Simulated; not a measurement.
# SiHO (quartet): PBE, r2SCAN, PBE0, B3LYP over vertical spin and charge gaps and displaced geometries, cc-pVDZ, part 2 of 3

Gaussian basis; cc-pVDZ, all electrons in the functionals. Earlier steps stand in the parts before.

## (17) PBE0, charge 0, doublet

The input, in.yaml:

```yaml
crystal:
  periodic: [false, false, false]
  atoms:
    - {symbol: Si, position_ang: [0.000000, -0.094440, 0.592147]}
    - {symbol: O, position_ang: [0.000000, 0.091474, -1.126196]}
    - {symbol: H, position_ang: [0.000000, 1.179495, 1.376770]}
basis:
  gaussian: {orbitals: cc-pVDZ}
magnetization: {spin_polarized: true, initial_magnetization: 1}
hamiltonian: {xc: {name: PBE0}}
output: {forces: true, orbitals: {seedname: orbitals}}
```

The run is started by

```
> dft run in.yaml --threads 1 --pin off --events-out ev --progress --plain --max-ram 2393MiB
```

The log of the run:

```text
Functional definition: PBE0
  name "PBE0"
  cite "Adamo & Barone, J. Chem. Phys. 110, 6158 (1999) doi:10.1063/1.478522"
  cite "Perdew, Burke & Ernzerhof, Phys. Rev. Lett. 77, 3865 (1996) doi:10.1103/PhysRevLett.77.3865"
  parent pbe
  parameter a = 0.25
  parameter kappa = 0.804
  parameter beta = 0.06672455060314922
  exchange = (1 - a)*pbe_x(kappa = kappa, mu = beta*pi^2/3) + a*exact_x
  correlation = pbe_c(beta = beta)
357 factors; integrals over basis functions are off by at most 1.0e-3 eV
mean field evaluation 1: about -9924.6491 eV, gradient 4.3e1 eV
mean field evaluation 2: about -9802.5405 eV, gradient 1.3e2 eV
mean field evaluation 4: about -9932.7921 eV, gradient 5.7e0 eV
mean field evaluation 8: about -9933.0065 eV, gradient 2.4e-1 eV
mean field evaluation 16: about -9933.0619 eV, gradient 4.2e-3 eV
mean field evaluation 32: about -9932.9973 eV, gradient 1.9e0 eV
mean field -9933.06192482 eV, -365.0332928659 hartree, gradient 5.9e-5 eV, S^2 0.763786; 3 other end points of the search recorded, 0 dependent functions left out
the calculation of the forces begins
reference -9933.06194309 eV, -365.0332935372 hartree; 12, 11 occupied and 25, 26 virtual orbitals, 357 factors
Total energy: -9933.06194309 eV, -365.0332935372 hartree
Atom 0 at     0.000000    -0.094440     0.592147 Å, force    -0.000000    -0.281487    -5.039195 eV/Å
Atom 1 at     0.000000     0.091474    -1.126196 Å, force     0.000000    -0.365020     4.857541 eV/Å
Atom 2 at     0.000000     1.179495     1.376770 Å, force    -0.000000     0.646507     0.181655 eV/Å
Dipole moment:     0.000000     0.041902     0.655370 e Å
```

It took 0.66 s on 1 thread of AMD EPYC 9R45, shared host.

From the report: ⟨S²⟩ of the determinant 0.764 (pure doublet: 0.75).

From charge 0, quartet: -58.9 kcal/mol.

## (18) PBE0, charge 0, sextet

Changes to in.yaml since step 17:

```diff
@@ -8,4 +8,4 @@
   gaussian: {orbitals: cc-pVDZ}
-magnetization: {spin_polarized: true, initial_magnetization: 1}
+magnetization: {spin_polarized: true, initial_magnetization: 5}
 hamiltonian: {xc: {name: PBE0}}
-output: {forces: true, orbitals: {seedname: orbitals}}
+output: {orbitals: {seedname: orbitals}}
```

Launched as before.

The log of the run (excerpt; [...] marks lines left out):

```text
Functional definition: PBE0
  name "PBE0"
  cite "Adamo & Barone, J. Chem. Phys. 110, 6158 (1999) doi:10.1063/1.478522"
  cite "Perdew, Burke & Ernzerhof, Phys. Rev. Lett. 77, 3865 (1996) doi:10.1103/PhysRevLett.77.3865"
  parent pbe
[...]
357 factors; integrals over basis functions are off by at most 1.0e-3 eV
[...]
mean field -9923.18271546 eV, -364.6702386184 hartree, gradient 3.7e-5 eV, S^2 8.754040; 3 other end points of the search recorded, 0 dependent functions left out
reference -9923.18273681 eV, -364.6702394029 hartree; 14, 9 occupied and 23, 28 virtual orbitals, 357 factors
Total energy: -9923.18273681 eV, -364.6702394029 hartree
```

It took 0.69 s on 1 thread of AMD EPYC 9R45, shared host.

From the report: ⟨S²⟩ of the determinant 8.754 (pure sextet: 8.75).

From charge 0, quartet: +169.0 kcal/mol.

Orbitals, density, ELF and potential are computed afterwards from the orbital file.

Frontier orbitals at PBE0/cc-pVDZ (alpha spin), with the share of their density that lies nearest to each atom:

```
orbital  energy (eV)                     lies on
 HOMO-1        -5.63  Si1 78 %; H3 12 %; O2 10 %
   HOMO        -2.71  Si1 51 %; O2 27 %; H3 22 %
   LUMO         1.14  Si1 51 %; H3 33 %; O2 16 %
```

ELF in a plane through or near 3 of the atoms.

Ten even steps from '0' (0.00) to '9' (1.00):
```
0000000000000011111000000000
0000000000000123333200000000
0000000000001245666531000000
0000000000113456777653100000
0000000000134677787764100000
0000000000245567888764200000
0000000001242021467653200000
0000000123331573156543210000
0000012467640784268764210000
0000125778862352499986310000
0000257862673236999999520000
0000258983663378999999620000
0000258998741267899998510000
0000146887521245689986300000
0000012343100121124431000000
0000000110000110000000000000
0000000000000000000000000000
0000000000000000000000000000
0000000000000000000000000000
0000000000000000000000000000
```
The map spans 8.0 Å across and 6.3 Å up, centred on the molecule. Atoms in the plane (x, y in Å): Si1 (0.1, 0.6), O2 (-1.4, -0.3), H3 (1.3, -0.3).

On the surface of density 0.002 e/bohr³ the electrostatic potential runs from -0.89 V near Si1 to 1.76 V near O2.

The spin density lies nearest to O2 46 %; Si1 42 %; H3 12 %.

## (19) PBE0, charge 1, triplet

Changes to in.yaml since step 18:

```diff
@@ -8,3 +8,4 @@
   gaussian: {orbitals: cc-pVDZ}
-magnetization: {spin_polarized: true, initial_magnetization: 5}
+total_charge: 1
+magnetization: {spin_polarized: true, initial_magnetization: 2}
 hamiltonian: {xc: {name: PBE0}}
```

Same command.

The log of the run (excerpt; [...] marks lines left out):

```text
Functional definition: PBE0
  name "PBE0"
  cite "Adamo & Barone, J. Chem. Phys. 110, 6158 (1999) doi:10.1063/1.478522"
  cite "Perdew, Burke & Ernzerhof, Phys. Rev. Lett. 77, 3865 (1996) doi:10.1103/PhysRevLett.77.3865"
  parent pbe
[...]
357 factors; integrals over basis functions are off by at most 1.0e-3 eV
[...]
mean field -9922.72363511 eV, -364.6533677268 hartree, gradient 1.2e-5 eV, S^2 2.007083; 1 other end points of the search recorded, 0 dependent functions left out
reference -9922.72365407 eV, -364.6533684234 hartree; 12, 10 occupied and 25, 27 virtual orbitals, 357 factors
Total energy: -9922.72365407 eV, -364.6533684234 hartree
```

Run time: 0.72 s. Hardware: 1 thread of AMD EPYC 9R45, shared host.

From the report: ⟨S²⟩ of the determinant 2.007 (pure triplet: 2.00).

From charge 0, quartet: +179.5 kcal/mol.

## (20) PBE0, charge 1, quintet

Changes to in.yaml since step 19:

```diff
@@ -9,4 +9,4 @@
 total_charge: 1
-magnetization: {spin_polarized: true, initial_magnetization: 2}
+magnetization: {spin_polarized: true, initial_magnetization: 4}
 hamiltonian: {xc: {name: PBE0}}
-output: {orbitals: {seedname: orbitals}}
+output: {forces: true, orbitals: {seedname: orbitals}}
```

The command is unchanged.

The log of the run:

```text
Functional definition: PBE0
  name "PBE0"
  cite "Adamo & Barone, J. Chem. Phys. 110, 6158 (1999) doi:10.1063/1.478522"
  cite "Perdew, Burke & Ernzerhof, Phys. Rev. Lett. 77, 3865 (1996) doi:10.1103/PhysRevLett.77.3865"
  parent pbe
  parameter a = 0.25
  parameter kappa = 0.804
  parameter beta = 0.06672455060314922
  exchange = (1 - a)*pbe_x(kappa = kappa, mu = beta*pi^2/3) + a*exact_x
  correlation = pbe_c(beta = beta)
357 factors; integrals over basis functions are off by at most 1.0e-3 eV
mean field evaluation 1: about -9908.7041 eV, gradient 4.2e1 eV
mean field evaluation 2: about -9858.1054 eV, gradient 1.0e2 eV
mean field evaluation 4: about -9917.4945 eV, gradient 8.2e0 eV
mean field evaluation 8: about -9918.0157 eV, gradient 8.5e-1 eV
mean field evaluation 16: about -9918.1271 eV, gradient 1.0e-2 eV
mean field evaluation 32: about -9917.4111 eV, gradient 6.7e0 eV
mean field -9918.12711736 eV, -364.4844488151 hartree, gradient 1.5e-5 eV, S^2 6.006288; 3 other end points of the search recorded, 0 dependent functions left out
the calculation of the forces begins
reference -9918.12713779 eV, -364.4844495658 hartree; 13, 9 occupied and 24, 28 virtual orbitals, 357 factors
Total energy: -9918.12713779 eV, -364.4844495658 hartree
Atom 0 at     0.000000    -0.094440     0.592147 Å, force    -0.000000    -2.007764     5.936935 eV/Å
Atom 1 at     0.000000     0.091474    -1.126196 Å, force     0.000000     1.186865    -5.668941 eV/Å
Atom 2 at     0.000000     1.179495     1.376770 Å, force    -0.000000     0.820899    -0.267994 eV/Å
Dipole moment:     0.000000     0.035542     0.028952 e Å
```

It took 0.66 s on 1 thread of AMD EPYC 9R45, shared host.

From the report: ⟨S²⟩ of the determinant 6.006 (pure quintet: 6.00).

From charge 0, quartet: +285.5 kcal/mol.

The fields below are evaluated on a grid from the run's orbitals.

Frontier orbitals at PBE0/cc-pVDZ (alpha spin), with the share of their density that lies nearest to each atom:

| orbital | energy (eV) | lies on |
| --- | --- | --- |
| HOMO | -12.62 | Si1 81 %; H3 11 %; O2 8 % |
| LUMO | -7.39 | Si1 54 %; O2 25 %; H3 21 % |

ELF in a plane through or near 3 of the atoms.

Values, 10 rows by 14 columns:
```
0.00 0.00 0.00 0.00 0.00 0.00 0.01 0.01 0.00 0.00 0.00 0.00 0.00 0.00
0.00 0.00 0.00 0.00 0.01 0.09 0.32 0.38 0.16 0.02 0.00 0.00 0.00 0.00
0.00 0.00 0.00 0.00 0.01 0.20 0.69 0.79 0.46 0.07 0.00 0.00 0.00 0.00
0.00 0.00 0.00 0.02 0.08 0.20 0.28 0.27 0.23 0.17 0.03 0.00 0.00 0.00
0.00 0.00 0.04 0.31 0.66 0.71 0.10 0.81 0.25 0.83 0.69 0.12 0.00 0.00
0.00 0.00 0.21 0.79 0.65 0.59 0.53 0.31 0.97 1.00 0.99 0.71 0.01 0.00
0.00 0.00 0.22 0.81 0.93 0.76 0.26 0.47 0.98 1.00 0.99 0.53 0.00 0.00
0.00 0.00 0.02 0.29 0.50 0.29 0.03 0.06 0.56 0.78 0.42 0.02 0.00 0.00
0.00 0.00 0.00 0.00 0.02 0.01 0.00 0.00 0.02 0.02 0.00 0.00 0.00 0.00
0.00 0.00 0.00 0.00 0.00 0.00 0.00 0.00 0.00 0.00 0.00 0.00 0.00 0.00
```
The map spans 8.0 Å across and 6.3 Å up, centred on the molecule. Atoms in the plane (x, y in Å): Si1 (0.1, 0.6), O2 (-1.4, -0.3), H3 (1.3, -0.3).

On the surface of density 0.002 e/bohr³ the electrostatic potential runs from 5.61 V near Si1 to 8.39 V near O2.

The spin density lies nearest to O2 50 %; Si1 40 %; H3 9 %.

## (21) PBE0, displaced geometry v1

The input, in.yaml:

```yaml
crystal:
  periodic: [false, false, false]
  atoms:
    - {symbol: Si, position_ang: [-0.000758, -0.089677, 0.597306]}
    - {symbol: O, position_ang: [-0.001591, 0.080094, -1.132190]}
    - {symbol: H, position_ang: [0.046373, 1.227425, 1.328163]}
basis:
  gaussian: {orbitals: cc-pVDZ}
magnetization: {spin_polarized: true, initial_magnetization: 3}
hamiltonian: {xc: {name: PBE0}}
output: {forces: true, orbitals: {seedname: orbitals}}
```

Launched as before.

The log of the run:

```text
Functional definition: PBE0
  name "PBE0"
  cite "Adamo & Barone, J. Chem. Phys. 110, 6158 (1999) doi:10.1063/1.478522"
  cite "Perdew, Burke & Ernzerhof, Phys. Rev. Lett. 77, 3865 (1996) doi:10.1103/PhysRevLett.77.3865"
  parent pbe
  parameter a = 0.25
  parameter kappa = 0.804
  parameter beta = 0.06672455060314922
  exchange = (1 - a)*pbe_x(kappa = kappa, mu = beta*pi^2/3) + a*exact_x
  correlation = pbe_c(beta = beta)
357 factors; integrals over basis functions are off by at most 1.1e-3 eV
mean field evaluation 1: about -9929.4154 eV, gradient 1.5e1 eV
mean field evaluation 2: about -9928.1779 eV, gradient 2.3e1 eV
mean field evaluation 4: about -9930.3923 eV, gradient 4.7e-1 eV
mean field evaluation 8: about -9930.4523 eV, gradient 1.3e-1 eV
mean field evaluation 16: about -9930.4534 eV, gradient 1.4e-3 eV
mean field evaluation 32: about -9930.5135 eV, gradient 2.2e-1 eV
mean field -9930.51720241 eV, -364.9397760424 hartree, gradient 1.1e-8 eV, S^2 3.755062; 2 other end points of the search recorded, 0 dependent functions left out
the calculation of the forces begins
reference -9930.51722248 eV, -364.9397767797 hartree; 13, 10 occupied and 24, 27 virtual orbitals, 357 factors
Total energy: -9930.51722248 eV, -364.9397767797 hartree
Atom 0 at    -0.000758    -0.089677     0.597306 Å, force     0.002432    -0.014174     0.768123 eV/Å
Atom 1 at    -0.001591     0.080094    -1.132190 Å, force    -0.003053     0.007688    -0.874325 eV/Å
Atom 2 at     0.046373     1.227425     1.328163 Å, force     0.000621     0.006486     0.106202 eV/Å
Dipole moment:     0.000393    -0.015422     0.240967 e Å
```

Run time: 1.6 s. Hardware: 1 thread of AMD EPYC 9R45, shared host.

From the report: ⟨S²⟩ of the determinant 3.755 (pure quartet: 3.75).

From charge 0, quartet: -0.2 kcal/mol.

## (22) PBE0, displaced geometry v2

The input, in.yaml:

```yaml
crystal:
  periodic: [false, false, false]
  atoms:
    - {symbol: Si, position_ang: [0.060472, -0.096873, 0.587957]}
    - {symbol: O, position_ang: [-0.104402, 0.097414, -1.118792]}
    - {symbol: H, position_ang: [-0.027782, 1.153012, 1.375994]}
basis:
  gaussian: {orbitals: cc-pVDZ}
magnetization: {spin_polarized: true, initial_magnetization: 3}
hamiltonian: {xc: {name: PBE0}}
output: {orbitals: {seedname: orbitals}}
```

The command is unchanged.

The log of the run (excerpt; [...] marks lines left out):

```text
Functional definition: PBE0
  name "PBE0"
  cite "Adamo & Barone, J. Chem. Phys. 110, 6158 (1999) doi:10.1063/1.478522"
  cite "Perdew, Burke & Ernzerhof, Phys. Rev. Lett. 77, 3865 (1996) doi:10.1103/PhysRevLett.77.3865"
  parent pbe
[...]
356 factors; integrals over basis functions are off by at most 1.3e-3 eV
[...]
mean field -9930.50009371 eV, -364.9391473093 hartree, gradient 3.7e-6 eV, S^2 3.754825; 2 other end points of the search recorded, 0 dependent functions left out
reference -9930.50011371 eV, -364.9391480442 hartree; 13, 10 occupied and 24, 27 virtual orbitals, 356 factors
Total energy: -9930.50011371 eV, -364.9391480442 hartree
```

Run time: 1.4 s. Hardware: 1 thread of AMD EPYC 9R45, shared host.

From the report: ⟨S²⟩ of the determinant 3.755 (pure quartet: 3.75).

From charge 0, quartet: +0.2 kcal/mol.

The fields below are evaluated on a grid from the run's orbitals.

Frontier orbitals at PBE0/cc-pVDZ (alpha spin), with the share of their density that lies nearest to each atom:

```
orbital  energy (eV)                     lies on
 HOMO-1        -7.76  Si1 58 %; H3 24 %; O2 17 %
   HOMO        -5.47  Si1 75 %; H3 14 %; O2 11 %
   LUMO         0.05  Si1 49 %; O2 29 %; H3 22 %
```

ELF in a plane through or near 3 of the atoms.

Values, 10 rows by 14 columns:
```
0.00 0.00 0.00 0.00 0.00 0.00 0.00 0.00 0.00 0.00 0.00 0.00 0.00 0.00
0.00 0.00 0.00 0.00 0.00 0.00 0.00 0.00 0.00 0.00 0.00 0.00 0.00 0.00
0.00 0.00 0.00 0.05 0.21 0.23 0.04 0.01 0.17 0.39 0.18 0.02 0.00 0.00
0.00 0.00 0.10 0.55 0.84 0.84 0.48 0.11 0.88 0.99 0.97 0.51 0.01 0.00
0.00 0.01 0.31 0.82 0.82 0.72 0.71 0.35 0.98 1.00 1.00 0.82 0.04 0.00
0.00 0.01 0.33 0.83 0.90 0.84 0.32 0.62 0.53 0.98 0.95 0.48 0.01 0.00
0.00 0.00 0.10 0.52 0.65 0.55 0.16 0.76 0.13 0.50 0.24 0.03 0.00 0.00
0.00 0.00 0.00 0.01 0.05 0.23 0.66 0.74 0.63 0.19 0.03 0.00 0.00 0.00
0.00 0.00 0.00 0.00 0.03 0.23 0.60 0.74 0.53 0.15 0.02 0.00 0.00 0.00
0.00 0.00 0.00 0.00 0.00 0.03 0.12 0.16 0.09 0.02 0.00 0.00 0.00 0.00
```
The map spans 8.0 Å across and 6.3 Å up, centred on the molecule. Atoms in the plane (x, y in Å): Si1 (0.1, -0.6), O2 (-1.4, 0.2), H3 (1.3, 0.3).

On the surface of density 0.002 e/bohr³ the electrostatic potential runs from -0.93 V near O2 to 1.40 V near H3.

The spin density lies nearest to Si1 49 %; O2 40 %; H3 10 %.

## (23) B3LYP, charge 0, quartet

The input, in.yaml:

```yaml
crystal:
  periodic: [false, false, false]
  atoms:
    - {symbol: Si, position_ang: [0.000000, -0.094440, 0.592147]}
    - {symbol: O, position_ang: [0.000000, 0.091474, -1.126196]}
    - {symbol: H, position_ang: [0.000000, 1.179495, 1.376770]}
basis:
  gaussian: {orbitals: cc-pVDZ}
magnetization: {spin_polarized: true, initial_magnetization: 3}
hamiltonian: {xc: {name: B3LYP}}
```

The command is unchanged.

The log of the run (excerpt; [...] marks lines left out):

```text
Functional definition: B3LYP
  name "B3LYP"
  cite "Stephens, Devlin, Chabalowski & Frisch, J. Phys. Chem. 98, 11623 (1994) doi:10.1021/j100096a001"
  cite "Becke, Phys. Rev. A 38, 3098 (1988) doi:10.1103/PhysRevA.38.3098"
  cite "Lee, Yang & Parr, Phys. Rev. B 37, 785 (1988) doi:10.1103/PhysRevB.37.785"
  cite "Vosko, Wilk & Nusair, Can. J. Phys. 58, 1200 (1980) doi:10.1139/p80-159"
[...]
357 factors; integrals over basis functions are off by at most 1.0e-3 eV
[...]
mean field -9936.43159816 eV, -365.1571260773 hartree, gradient 1.9e-6 eV, S^2 3.754808; 2 other end points of the search recorded, 0 dependent functions left out
reference -9936.43176844 eV, -365.1571323349 hartree; 13, 10 occupied and 24, 27 virtual orbitals, 357 factors
Total energy: -9936.43176844 eV, -365.1571323349 hartree
```

It took 1.4 s on 1 thread of AMD EPYC 9R45, shared host.

From the report: ⟨S²⟩ of the determinant 3.755 (pure quartet: 3.75).

## (24) B3LYP, charge 0, doublet

Changes to in.yaml since step 23:

```diff
@@ -8,3 +8,3 @@
   gaussian: {orbitals: cc-pVDZ}
-magnetization: {spin_polarized: true, initial_magnetization: 3}
+magnetization: {spin_polarized: true, initial_magnetization: 1}
 hamiltonian: {xc: {name: B3LYP}}
```

Launched as before.

The log of the run (excerpt; [...] marks lines left out):

```text
Functional definition: B3LYP
  name "B3LYP"
  cite "Stephens, Devlin, Chabalowski & Frisch, J. Phys. Chem. 98, 11623 (1994) doi:10.1021/j100096a001"
  cite "Becke, Phys. Rev. A 38, 3098 (1988) doi:10.1103/PhysRevA.38.3098"
  cite "Lee, Yang & Parr, Phys. Rev. B 37, 785 (1988) doi:10.1103/PhysRevB.37.785"
  cite "Vosko, Wilk & Nusair, Can. J. Phys. 58, 1200 (1980) doi:10.1139/p80-159"
[...]
357 factors; integrals over basis functions are off by at most 1.0e-3 eV
[...]
mean field -9939.26445019 eV, -365.2612314692 hartree, gradient 1.1e-5 eV, S^2 0.761004; 0 other end points of the search recorded, 0 dependent functions left out
reference -9939.26462118 eV, -365.2612377529 hartree; 12, 11 occupied and 25, 26 virtual orbitals, 357 factors
Total energy: -9939.26462118 eV, -365.2612377529 hartree
```

Run time: 0.48 s. Hardware: 1 thread of AMD EPYC 9R45, shared host.

From the report: ⟨S²⟩ of the determinant 0.761 (pure doublet: 0.75).

From charge 0, quartet: -65.3 kcal/mol.

## (25) B3LYP, charge 0, sextet

Changes to in.yaml since step 24:

```diff
@@ -8,3 +8,3 @@
   gaussian: {orbitals: cc-pVDZ}
-magnetization: {spin_polarized: true, initial_magnetization: 1}
+magnetization: {spin_polarized: true, initial_magnetization: 5}
 hamiltonian: {xc: {name: B3LYP}}
```

Launched as before.

The log of the run (excerpt; [...] marks lines left out):

```text
Functional definition: B3LYP
  name "B3LYP"
  cite "Stephens, Devlin, Chabalowski & Frisch, J. Phys. Chem. 98, 11623 (1994) doi:10.1021/j100096a001"
  cite "Becke, Phys. Rev. A 38, 3098 (1988) doi:10.1103/PhysRevA.38.3098"
  cite "Lee, Yang & Parr, Phys. Rev. B 37, 785 (1988) doi:10.1103/PhysRevB.37.785"
  cite "Vosko, Wilk & Nusair, Can. J. Phys. 58, 1200 (1980) doi:10.1139/p80-159"
[...]
357 factors; integrals over basis functions are off by at most 1.0e-3 eV
[...]
mean field -9928.86855679 eV, -364.8791894333 hartree, gradient 2.8e-5 eV, S^2 8.754815; 3 other end points of the search recorded, 0 dependent functions left out
reference -9928.86873071 eV, -364.8791958247 hartree; 14, 9 occupied and 23, 28 virtual orbitals, 357 factors
Total energy: -9928.86873071 eV, -364.8791958247 hartree
```

Run time: 0.58 s. Hardware: 1 thread of AMD EPYC 9R45, shared host.

From the report: ⟨S²⟩ of the determinant 8.755 (pure sextet: 8.75).

From charge 0, quartet: +174.4 kcal/mol.

## (26) B3LYP, charge 1, triplet

Changes to in.yaml since step 25:

```diff
@@ -8,3 +8,4 @@
   gaussian: {orbitals: cc-pVDZ}
-magnetization: {spin_polarized: true, initial_magnetization: 5}
+total_charge: 1
+magnetization: {spin_polarized: true, initial_magnetization: 2}
 hamiltonian: {xc: {name: B3LYP}}
```

The command is unchanged.

The log of the run (excerpt; [...] marks lines left out):

```text
Functional definition: B3LYP
  name "B3LYP"
  cite "Stephens, Devlin, Chabalowski & Frisch, J. Phys. Chem. 98, 11623 (1994) doi:10.1021/j100096a001"
  cite "Becke, Phys. Rev. A 38, 3098 (1988) doi:10.1103/PhysRevA.38.3098"
  cite "Lee, Yang & Parr, Phys. Rev. B 37, 785 (1988) doi:10.1103/PhysRevB.37.785"
  cite "Vosko, Wilk & Nusair, Can. J. Phys. 58, 1200 (1980) doi:10.1139/p80-159"
[...]
357 factors; integrals over basis functions are off by at most 1.0e-3 eV
[...]
mean field -9928.77549015 eV, -364.8757692972 hartree, gradient 4.1e-6 eV, S^2 2.007288; 1 other end points of the search recorded, 0 dependent functions left out
reference -9928.77565480 eV, -364.8757753481 hartree; 12, 10 occupied and 25, 27 virtual orbitals, 357 factors
Total energy: -9928.77565480 eV, -364.8757753481 hartree
```

Run time: 0.75 s. Hardware: 1 thread of AMD EPYC 9R45, shared host.

From the report: ⟨S²⟩ of the determinant 2.007 (pure triplet: 2.00).

From charge 0, quartet: +176.6 kcal/mol.

## (27) B3LYP, charge 1, quintet

Changes to in.yaml since step 26:

```diff
@@ -9,3 +9,3 @@
 total_charge: 1
-magnetization: {spin_polarized: true, initial_magnetization: 2}
+magnetization: {spin_polarized: true, initial_magnetization: 4}
 hamiltonian: {xc: {name: B3LYP}}
```

Same command.

The log of the run (excerpt; [...] marks lines left out):

```text
Functional definition: B3LYP
  name "B3LYP"
  cite "Stephens, Devlin, Chabalowski & Frisch, J. Phys. Chem. 98, 11623 (1994) doi:10.1021/j100096a001"
  cite "Becke, Phys. Rev. A 38, 3098 (1988) doi:10.1103/PhysRevA.38.3098"
  cite "Lee, Yang & Parr, Phys. Rev. B 37, 785 (1988) doi:10.1103/PhysRevB.37.785"
  cite "Vosko, Wilk & Nusair, Can. J. Phys. 58, 1200 (1980) doi:10.1139/p80-159"
[...]
357 factors; integrals over basis functions are off by at most 1.0e-3 eV
[...]
mean field -9923.94837489 eV, -364.6983760832 hartree, gradient 1.6e-5 eV, S^2 6.007360; 3 other end points of the search recorded, 0 dependent functions left out
reference -9923.94854100 eV, -364.6983821877 hartree; 13, 9 occupied and 24, 28 virtual orbitals, 357 factors
Total energy: -9923.94854100 eV, -364.6983821877 hartree
```

Run time: 0.63 s. Hardware: 1 thread of AMD EPYC 9R45, shared host.

From the report: ⟨S²⟩ of the determinant 6.007 (pure quintet: 6.00).

From charge 0, quartet: +287.9 kcal/mol.

(Continued in part 3 of 3.)
